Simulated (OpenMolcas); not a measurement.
# revPBE/cc-pVTZ run of N2O (SMILES N#[N+][O-])

Wanted: energy and gradient of N2O. 

The results are computed with OpenMolcas 26.06.

**Measured values to compare with.**

From NIST CCCBDB, for the gas: dipole moment 0.17 D.

The runs below are set against these values where they give the same quantity.

## (1) The molecule

N2O: 3 atoms, total charge 0, spin state singlet. As SMILES, `N#[N+][O-]`. Geometry: relaxed at PBE0-D4/def2-TZVP.

Bond lengths: N1–N2 1.118 Å, N2–O3 1.174 Å. Angles: N1–N2–O3 180.0°.

## (2) Energy and gradient at revPBE/cc-pVTZ

File mol.input:

```
&GATEWAY
BasLib=$CurrDir
Coord
3
angstrom
N       -0.511700       1.001300      -0.167900
N       -0.008400       0.016500      -0.002800
O        0.520100      -1.017800       0.170700
Basis=cc-pVTZ
Group=NoSym
&SEWARD
GridInput
Grid=UltraFine
End of Grid
&SCF
KSDFT=revPBE
Thresholds=1e-10 1e-07 1e-07 1e-05
PrOrbitals=1 1
&ALASKA
```

The basis set cc-pVTZ is read from a file made from the Basis Set Exchange's data (not shown).

Command:

```sh
$ export MOLCAS_MEM=1860
$ pymolcas mol.input > mol.log
```

Log:

```text
--- Start Module: gateway ---
[...]
--- Stop Module: gateway /rc=_RC_ALL_IS_WELL_ ---
[...]
      Basis functions           90
[...]
--- Start Module: scf ---
[...]
       Convergence after  18 Iterations
[...]
::    Total KS-DFT energy                            -184.7035519344
[...]
      Total spin, S                                     0.0000000000
[...]
      Total electronic charge=   22.000000
      Total            charge=   -0.000000
[...]
      Dipole Moment (debye):
      Origin of the operator (angstrom)=    0.0235   -0.0461    0.0077
                   X=  8.9581E-02               Y= -1.7519E-01               Z=  2.9322E-02           Total=  1.9894E-01
      Quadrupole Moment (debye*angstrom):
[...]
--- Stop Module: scf /rc=_RC_ALL_IS_WELL_ ---
[...]
--- Start Module: alaska ---
[...]
 *              Molecular gradients               *
 **************************************************
  Irreducible representation: a
 ------------------------------------------------------------------------------------------
                              X                       Y                       Z
 ------------------------------------------------------------------------------------------
  N1                2.50209359109839E-02   -4.89710880847340E-02    8.21678856026242E-03
  N2               -1.04607290035603E-02    2.04884115426558E-02   -3.44546373659278E-03
  O3               -1.45602069074346E-02    2.84826765420192E-02   -4.77132482367004E-03
 ------------------------------------------------------------------------------------------
--- Stop Module: alaska /rc=_RC_ALL_IS_WELL_ ---
[...]
```

Run time: 23 s. Hardware: 1 thread of Arm Neoverse V1, shared host; peak memory 0.49 GiB.

## (3) What came out

Level: revPBE/cc-pVTZ.

| quantity | value |
| --- | --- |
| total energy | -184.70355 Eh |
| dipole moment | 0.20 D |
| HOMO energy | -8.17 eV |
| LUMO energy | -1.08 eV |
| HOMO–LUMO gap | 7.09 eV |
| largest force on an atom | 2.859 eV/Å |

In words: Mulliken charges run from -0.16 on O3 to +0.30 on N2; they depend strongly on the basis. The largest force is 2.86 eV/Å: the shape isn't a stationary point for this species at this level. Experiment gives 0.17 D for the dipole moment (NIST CCCBDB), so the computed value is 0.03 D (17 %) too high.
